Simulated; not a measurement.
# Si₂C (triplet): correlated methods under varied settings at a displaced geometry (v1)

What do other methods and options give for Si₂C (triplet) at this geometry, and how long do they take?

Computed with an electronic-structure code, Gaussian basis. Level: the settings change from run to run.

18 further runs of the same task are left out: 6 that didn't finish, 12 set aside as unsound or not needed.

## (1) The geometry

The geometry is a PBE0/def2-TZVP stationary point (not a proven minimum) with its atoms shifted at random (size 0.040 Å).

3 atoms, charge 0, spin multiplicity 3.

Atoms are counted from 1 here; the program's logs count them from 0.

Bond lengths: C1–Si2 1.805 Å, C1–Si3 1.825 Å, Si2–Si3 2.331 Å. Angles: Si2–C1–Si3 79.9°, C1–Si2–Si3 50.4°, C1–Si3–Si2 49.7°.

## (2) BCCD(T) on ROHF/cc-pVDZ

Contents of in.yaml:

```yaml
crystal:
  periodic: [false, false, false]
  atoms:
    - {symbol: C, position_ang: [-0.019071, -1.145456, -0.031885]}
    - {symbol: Si, position_ang: [-0.019904, 0.200147, 1.171431]}
    - {symbol: Si, position_ang: [0.028060, 0.289704, -1.157795]}
basis:
  gaussian: {orbitals: cc-pVDZ}
magnetization: {spin_polarized: false, initial_magnetization: 2}
correlation: {method: bccd_t, electrons: outside_noble_gas}
scf: {lower_state_search: off}
```

Command:

```bash
dft run in.yaml --threads 1 --pin off --events-out ev --progress --plain --max-ram 2393MiB
```

Log, shortened:

```text
Functional definition: HF
  name "HF"
  cite "Fock, Z. Phys. 61, 126 (1930) doi:10.1007/BF01340294"
  parent pbe
[...]
503 factors; integrals over basis functions are off by at most 8.6e-4 eV
[...]
mean field -16749.67699239 eV, -615.5392761313 hartree, gradient 3.2e-6 eV, S^2 2.000000; 0 other end points of the search recorded, 0 dependent functions left out
11 core orbitals not correlated: weight in the atoms' cores, before any rotation towards them, 1.000 or more for the frozen orbitals, at most 0.000 for the correlated occupied ones
reference -16749.67699239 eV, -615.5392761313 hartree; 7, 5 occupied and 32, 34 virtual orbitals, 503 factors
second order -7.23007430 eV of doubles, -0.13597245 eV of singles
cycle   1  -7.66951883 eV  change   -3.0e-1 eV  update   1.2e-1
[...]
cycle  33  -8.26014323 eV  change   -4.9e-6 eV  update   1.2e-5
perturbative correction -0.64063485 eV, -0.0235428963 hartree
Total energy: -16758.57777047 eV, -615.8663736926 hartree
Checks for a lower state left out: stability, starts, cluster_reference, orbital_swaps, neighbouring_geometries, increment
```

It took 2.7 s on 1 thread of Arm Neoverse V1, shared host.

From the report: correlation -8.9008 eV; largest double amplitude 0.09.

## (3) CASCI(8,7)/STO-3G

in.yaml: that of step 2 with these lines changed.

```diff
@@ -7,5 +7,5 @@
 basis:
-  gaussian: {orbitals: cc-pVDZ}
+  gaussian: {orbitals: STO-3G}
 magnetization: {spin_polarized: false, initial_magnetization: 2}
-correlation: {method: bccd_t, electrons: outside_noble_gas}
-scf: {lower_state_search: off}
+correlation: {active_space: {window: {electrons: 8, orbitals: 7}, fixed_orbitals: true}}
+output: {forces: true}
```

Launched as before.

Log, shortened:

```text
Functional definition: HF
  name "HF"
  cite "Fock, Z. Phys. 61, 126 (1930) doi:10.1007/BF01340294"
  parent pbe
[...]
257 factors; integrals over basis functions are off by at most 2.0e-5 eV
[...]
mean field -16553.94596047 eV, -608.3462933797 hartree, gradient 6.3e-6 eV, S^2 2.000000; 16 other end points of the search recorded, 0 dependent functions left out
reference -16553.94596047 eV, -608.3462933797 hartree; 18, 16 occupied and 5, 7 virtual orbitals, 257 factors
state -16555.42649107 eV, -608.4007018756 hartree
[...]
Total energy: -16555.42649107 eV, -608.4007018756 hartree
Atom 0 at    -0.019071    -1.145456    -0.031885 Å, force    -0.008787     1.894133     2.075904 eV/Å
Atom 1 at    -0.019904     0.200147     1.171431 Å, force     0.029176    -2.069670    -3.250413 eV/Å
Atom 2 at     0.028060     0.289704    -1.157795 Å, force    -0.020389     0.175536     1.174509 eV/Å
Dipole moment:    -0.001304     0.144749     0.190364 e Å
```

Wall time 1.4 s (1 thread of Arm Neoverse V1, shared host).

From the report: 617 determinants; active occupations 1.98, 1.97, 1.85, 1.03, 0.99, 0.13, 0.04.

## (4) CCSD(T) on ROHF/cc-pVDZ

Contents of in.yaml:

```yaml
crystal:
  periodic: [false, false, false]
  atoms:
    - {symbol: C, position_ang: [-0.019071, -1.145456, -0.031885]}
    - {symbol: Si, position_ang: [-0.019904, 0.200147, 1.171431]}
    - {symbol: Si, position_ang: [0.028060, 0.289704, -1.157795]}
basis:
  gaussian: {orbitals: cc-pVDZ, point_charges: [{charge: 1.00, position_ang: [4.807, -0.615, 0.685]}]}
magnetization: {spin_polarized: false, initial_magnetization: 2}
correlation: {method: ccsd_t, electrons: outside_noble_gas}
```

Same command.

Log, shortened:

```text
Functional definition: HF
  name "HF"
  cite "Fock, Z. Phys. 61, 126 (1930) doi:10.1007/BF01340294"
  parent pbe
[...]
503 factors; integrals over basis functions are off by at most 8.6e-4 eV
[...]
mean field -16749.73087764 eV, -615.5412563778 hartree, gradient 2.6e-6 eV, S^2 2.000000; 18 other end points of the search recorded, 0 dependent functions left out
[...]
determinant -16749.73087764 eV, -615.5412563778 hartree, with singles and doubles -16757.83045083 eV, -615.8389102024 hartree
determinant -16749.70558911 eV, -615.5403270416 hartree, with singles and doubles -16757.78460303 eV, -615.8372253269 hartree
determinant -16749.67321831 eV, -615.5391374365 hartree, with singles and doubles -16757.69355293 eV, -615.8338792974 hartree
determinant -16749.50396454 eV, -615.5329174752 hartree, with singles and doubles -16758.01221446 eV, -615.8455898926 hartree
[...]
determinant -16749.73087764 eV, -615.5412563778 hartree, with singles and doubles -16758.00725197 eV, -615.8454075247 hartree
determinant -16749.70558911 eV, -615.5403270416 hartree, with singles and doubles -16757.68044249 eV, -615.8333974978 hartree
determinant -16749.67321831 eV, -615.5391374365 hartree, with singles and doubles -16757.69449357 eV, -615.8339138654 hartree
determinant -16749.50396454 eV, -615.5329174752 hartree, with singles and doubles -16758.01675170 eV, -615.8457566332 hartree
[...]
11 core orbitals not correlated: weight in the atoms' cores, before any rotation towards them, 1.000 or more for the frozen orbitals, at most 0.000 for the correlated occupied ones
reference -16749.50396454 eV, -615.5329174752 hartree; 7, 5 occupied and 32, 34 virtual orbitals, 503 factors
second order -7.81501581 eV of doubles, -0.16126561 eV of singles
cycle   1  -8.51278038 eV  change    6.8e-6 eV  update   4.3e-6
perturbative correction -0.60122820 eV, -0.0220947287 hartree
Total energy: -16758.61797311 eV, -615.8678511126 hartree
```

Run time: 17 s. Hardware: 1 thread of Arm Neoverse V1, shared host.

From the report: correlation -9.1140 eV; T1 0.050; largest double amplitude 0.09.

## (5) NEVPT2(4,5)/cc-pVDZ

Contents of in.yaml:

```yaml
crystal:
  periodic: [false, false, false]
  atoms:
    - {symbol: C, position_ang: [-0.019071, -1.145456, -0.031885]}
    - {symbol: Si, position_ang: [-0.019904, 0.200147, 1.171431]}
    - {symbol: Si, position_ang: [0.028060, 0.289704, -1.157795]}
basis:
  gaussian: {orbitals: cc-pVDZ}
magnetization: {spin_polarized: false, initial_magnetization: 2}
correlation: {method: sc_nevpt2, electrons: outside_noble_gas, active_space: {window: {electrons: 4, orbitals: 5}, states: [{multiplicity: 3, weights: [1, 1, 1, 1]}], root: 0}}
```

Same command.

Log, shortened:

```text
Functional definition: HF
  name "HF"
  cite "Fock, Z. Phys. 61, 126 (1930) doi:10.1007/BF01340294"
  parent pbe
[...]
974 factors; integrals over basis functions are off by at most 1.4e-7 eV
[...]
mean field -16749.67706232 eV, -615.5392787013 hartree, gradient 2.7e-6 eV, S^2 2.000000; 15 other end points of the search recorded, 0 dependent functions left out
reference -16749.67706232 eV, -615.5392787013 hartree; 18, 16 occupied and 32, 34 virtual orbitals, 974 factors
state -16750.08228154 eV, -615.5541702330 hartree
state -16749.39971438 eV, -615.5290863524 hartree
state -16748.15806015 eV, -615.4834564011 hartree
state -16747.97087265 eV, -615.4765773876 hartree
state -16750.08228154 eV, -615.5541702330 hartree; corrected -16756.91821369 eV, -615.8053861061 hartree
state -16749.39971438 eV, -615.5290863524 hartree; corrected -16756.07238945 eV, -615.7743026385 hartree
state -16748.15806015 eV, -615.4834564011 hartree; corrected -16754.74463800 eV, -615.7255086726 hartree
state -16747.97087265 eV, -615.4765773876 hartree; corrected -16754.67219629 eV, -615.7228464891 hartree
Total energy: -16756.91821369 eV, -615.8053861061 hartree
```

Run time: 13 s. Hardware: 1 thread of Arm Neoverse V1, shared host.

From the report: 52 determinants; active occupations (of the averaged states) 1.44, 1.43, 0.56, 0.50, 0.07.

## (6) MP2 on UHF/cc-pVDZ

Contents of in.yaml:

```yaml
crystal:
  periodic: [false, false, false]
  atoms:
    - {symbol: C, position_ang: [-0.019071, -1.145456, -0.031885]}
    - {symbol: Si, position_ang: [-0.019904, 0.200147, 1.171431]}
    - {symbol: Si, position_ang: [0.028060, 0.289704, -1.157795]}
basis:
  gaussian: {orbitals: cc-pVDZ}
magnetization: {spin_polarized: true, initial_magnetization: 2}
correlation: {method: mp2, electrons: outside_noble_gas}
```

Launched as before.

Log, shortened:

```text
Functional definition: HF
  name "HF"
  cite "Fock, Z. Phys. 61, 126 (1930) doi:10.1007/BF01340294"
  parent pbe
[...]
503 factors; integrals over basis functions are off by at most 8.6e-4 eV
[...]
mean field -16749.96241091 eV, -615.5497650687 hartree, gradient 6.7e-6 eV, S^2 2.138474; 14 other end points of the search recorded, 0 dependent functions left out
11 core orbitals not correlated: weight in the atoms' cores, before any rotation towards them, 1.000 or more for the frozen orbitals, at most 0.000 for the correlated occupied ones
reference -16749.96241091 eV, -615.5497650687 hartree; 7, 5 occupied and 32, 34 virtual orbitals, 503 factors
second order -6.84675300 eV of doubles, -0.00000000 eV of singles
Total energy: -16756.80916392 eV, -615.8013786007 hartree
```

Wall time 5.5 s (1 thread of Arm Neoverse V1, shared host).

From the report: ⟨S²⟩ of the determinant 2.138 (pure triplet: 2.00).

## (7) BCCD(T) on ROHF/cc-pVDZ

in.yaml: that of step 6 with these lines changed.

```diff
@@ -8,3 +8,5 @@
   gaussian: {orbitals: cc-pVDZ}
-magnetization: {spin_polarized: true, initial_magnetization: 2}
-correlation: {method: mp2, electrons: outside_noble_gas}
+magnetization: {spin_polarized: false, initial_magnetization: 2}
+correlation: {method: bccd_t, electrons: outside_noble_gas}
+scf: {lower_state_search: off}
+output: {forces: true}
```

Launched as before.

Log, shortened:

```text
Functional definition: HF
  name "HF"
  cite "Fock, Z. Phys. 61, 126 (1930) doi:10.1007/BF01340294"
  parent pbe
[...]
503 factors; integrals over basis functions are off by at most 8.6e-4 eV
[...]
mean field -16749.67699239 eV, -615.5392761313 hartree, gradient 3.2e-6 eV, S^2 2.000000; 0 other end points of the search recorded, 0 dependent functions left out
11 core orbitals not correlated: weight in the atoms' cores, before any rotation towards them, 1.000 or more for the frozen orbitals, at most 0.000 for the correlated occupied ones
reference -16749.67699239 eV, -615.5392761313 hartree; 7, 5 occupied and 32, 34 virtual orbitals, 503 factors
second order -7.23007430 eV of doubles, -0.13597245 eV of singles
cycle   1  -7.66951880 eV  change   -3.0e-1 eV  update   1.2e-1
[...]
cycle  46  -8.26014604 eV  change   -2.5e-7 eV  update   2.2e-7
perturbative correction -0.64063199 eV, -0.0235427916 hartree
[...]
Total energy: -16758.57777042 eV, -615.8663736908 hartree
Atom 0 at    -0.019071    -1.145456    -0.031885 Å, force    -0.010085    -0.679976    -0.080942 eV/Å
Atom 1 at    -0.019904     0.200147     1.171431 Å, force    -0.001646     0.363328     0.396195 eV/Å
Atom 2 at     0.028060     0.289704    -1.157795 Å, force     0.011731     0.316648    -0.315253 eV/Å
Dipole moment:     0.006076     0.390701     0.032395 e Å
Checks for a lower state left out: starts, cluster_reference, orbital_swaps, neighbouring_geometries, increment
```

It took 8.5 s on 1 thread of Arm Neoverse V1, shared host.

From the report: correlation -8.9008 eV; largest double amplitude 0.09.

## (8) CISD/cc-pVDZ

in.yaml: that of step 7 with these lines changed.

```diff
@@ -9,4 +9,4 @@
 magnetization: {spin_polarized: false, initial_magnetization: 2}
-correlation: {method: bccd_t, electrons: outside_noble_gas}
-scf: {lower_state_search: off}
+correlation: {active_space: {ras: {orbitals: [5, 2, 32], electrons: 12, max_holes: 2, max_particles: 2}, fixed_orbitals: true}}
+accuracy: high
 output: {forces: true}
```

The command is unchanged.

Log, shortened:

```text
Functional definition: HF
  name "HF"
  cite "Fock, Z. Phys. 61, 126 (1930) doi:10.1007/BF01340294"
  parent pbe
[...]
1079 factors; integrals over basis functions are off by at most 3.7e-9 eV
[...]
mean field -16749.67706238 eV, -615.5392787037 hartree, gradient 3.0e-8 eV, S^2 2.000000; 15 other end points of the search recorded, 0 dependent functions left out
reference -16749.67706238 eV, -615.5392787037 hartree; 18, 16 occupied and 32, 34 virtual orbitals, 1079 factors
state -16756.86264362 eV, -615.8033439434 hartree
[...]
Total energy: -16756.86264362 eV, -615.8033439434 hartree
Atom 0 at    -0.019071    -1.145456    -0.031885 Å, force    -0.040447    -0.154795     1.895778 eV/Å
Atom 1 at    -0.019904     0.200147     1.171431 Å, force    -0.002065    -1.062000    -0.813132 eV/Å
Atom 2 at     0.028060     0.289704    -1.157795 Å, force     0.042512     1.216795    -1.082646 eV/Å
Dipole moment:    -0.000612     0.295182     0.285484 e Å
```

Wall time 12 s (1 thread of Arm Neoverse V1, shared host).

From the report: 116,355 determinants.

## (9) BCCD(T) on ROHF/def2-SVP

Contents of in.yaml:

```yaml
crystal:
  periodic: [false, false, false]
  atoms:
    - {symbol: C, position_ang: [-0.019071, -1.145456, -0.031885]}
    - {symbol: Si, position_ang: [-0.019904, 0.200147, 1.171431]}
    - {symbol: Si, position_ang: [0.028060, 0.289704, -1.157795]}
basis:
  gaussian: {orbitals: def2-SVP, fitting: {mean_field: def2-universal-jkfit}}
magnetization: {spin_polarized: false, initial_magnetization: 2}
hamiltonian: {pseudopotentials: {relativity: none}}
correlation: {method: bccd_t, electrons: valence}
accuracy: high
```

Same command.

Log, shortened:

```text
Functional definition: HF
  name "HF"
  cite "Fock, Z. Phys. 61, 126 (1930) doi:10.1007/BF01340294"
  parent pbe
[...]
331 factors; integrals over basis functions are off by at most 8.0e-2 eV
[...]
mean field -16743.60621430 eV, -615.3161791517 hartree, gradient 2.7e-8 eV, S^2 2.000000; 24 other end points of the search recorded, 0 dependent functions left out
[...]
determinant -16743.60621430 eV, -615.3161791517 hartree, with singles and doubles -16751.62108735 eV, -615.6107203034 hartree
determinant -16743.56251179 eV, -615.3145731140 hartree, with singles and doubles -16751.54937253 eV, -615.6080848324 hartree
determinant -16743.53990707 eV, -615.3137424060 hartree, with singles and doubles -16751.48080337 eV, -615.6055649623 hartree
determinant -16743.34267880 eV, -615.3064944008 hartree, with singles and doubles -16751.77950765 eV, -615.6165421422 hartree
[...]
determinant -16743.56251179 eV, -615.3145731140 hartree, with singles and doubles -16751.46921652 eV, -615.6051391536 hartree
determinant -16743.53990707 eV, -615.3137424060 hartree, with singles and doubles -16751.48119453 eV, -615.6055793373 hartree
determinant -16743.34267880 eV, -615.3064944008 hartree, with singles and doubles -16751.79089177 eV, -615.6169605007 hartree
11 core orbitals not correlated: weight in the atoms' cores, before any rotation towards them, 1.000 or more for the frozen orbitals, at most 0.000 for the correlated occupied ones
reference -16743.34267880 eV, -615.3064944008 hartree; 7, 5 occupied and 32, 34 virtual orbitals, 331 factors
second order -7.68896714 eV of doubles, -0.16894460 eV of singles
cycle   1  -8.39206265 eV  change    5.6e-2 eV  update   3.9e-2
[...]
cycle  34  -8.41624328 eV  change  -2.5e-10 eV  update   1.3e-9
perturbative correction -0.64840436 eV, -0.0238284209 hartree
Total energy: -16752.40732645 eV, -615.6396140576 hartree
```

Run time: 20 s. Hardware: 1 thread of Arm Neoverse V1, shared host.

From the report: correlation -9.0646 eV; largest double amplitude 0.09.

## (10) CASSCF(6,5)/cc-pVDZ

Contents of in.yaml:

```yaml
crystal:
  periodic: [false, false, false]
  atoms:
    - {symbol: C, position_ang: [-0.019071, -1.145456, -0.031885]}
    - {symbol: Si, position_ang: [-0.019904, 0.200147, 1.171431]}
    - {symbol: Si, position_ang: [0.028060, 0.289704, -1.157795]}
basis:
  gaussian: {orbitals: cc-pVDZ}
magnetization: {spin_polarized: false, initial_magnetization: 2}
correlation: {active_space: {window: {electrons: 6, orbitals: 5}, states: [{multiplicity: 3, weights: [0.5, 0.5]}]}}
output: {forces: true}
```

Same command.

Log, shortened:

```text
Functional definition: HF
  name "HF"
  cite "Fock, Z. Phys. 61, 126 (1930) doi:10.1007/BF01340294"
  parent pbe
[...]
974 factors; integrals over basis functions are off by at most 1.4e-7 eV
[...]
mean field -16749.67706232 eV, -615.5392787013 hartree, gradient 2.7e-6 eV, S^2 2.000000; 15 other end points of the search recorded, 0 dependent functions left out
reference -16749.67706232 eV, -615.5392787013 hartree; 18, 16 occupied and 32, 34 virtual orbitals, 974 factors
state -16750.23179765 eV, -615.5596648488 hartree
state -16750.07648779 eV, -615.5539573167 hartree
[...]
Total energy: -16750.15414272 eV, -615.5568110828 hartree
Atom 0 at    -0.019071    -1.145456    -0.031885 Å, force     0.001549    -0.198598    -0.249163 eV/Å
Atom 1 at    -0.019904     0.200147     1.171431 Å, force    -0.007448     0.227601     0.570133 eV/Å
Atom 2 at     0.028060     0.289704    -1.157795 Å, force     0.005898    -0.029003    -0.320970 eV/Å
Dipole moment:     0.003386     0.196373    -0.000386 e Å
```

Run time: 10 s. Hardware: 1 thread of Arm Neoverse V1, shared host.

From the report: 100 determinants; active occupations (of the averaged states) 1.92, 1.50, 1.49, 1.01, 0.09.

## (11) The runs in one table

```csv
level,correlated,functions,energy (eV),time
BCCD(T) on ROHF/cc-pVDZ,outside noble gas,50,-16758.5778,2.7 s
"CASCI(8,7)/STO-3G",,23,-16555.4265,1.4 s
CCSD(T) on ROHF/cc-pVDZ (beside a point charge),outside noble gas,50,-16758.6180,17 s
"NEVPT2(4,5)/cc-pVDZ (lowest root of an average)",outside noble gas,50,-16756.9182,13 s
MP2 on UHF/cc-pVDZ,outside noble gas,50,-16756.8092,5.5 s
BCCD(T) on ROHF/cc-pVDZ,outside noble gas,50,-16758.5778,8.5 s
CISD/cc-pVDZ,outside noble gas,50,-16756.8626,12 s
BCCD(T) on ROHF/def2-SVP,valence,50,-16752.4073,20 s
"CASSCF(6,5)/cc-pVDZ (mean of several states)",,50,-16750.1541,10 s
```

## (12) Outcome

```
quantity                           value
    runs                               9
quickest        CASCI(8,7)/STO-3G, 1.4 s
 slowest  BCCD(T) on ROHF/def2-SVP, 20 s
```

Total energies in different bases, with other cores or another treatment of relativity can't be set against each other. BCCD(T) on ROHF/def2-SVP took 13 times as long as CASCI(8,7)/STO-3G; the jobs differ in more than the method.
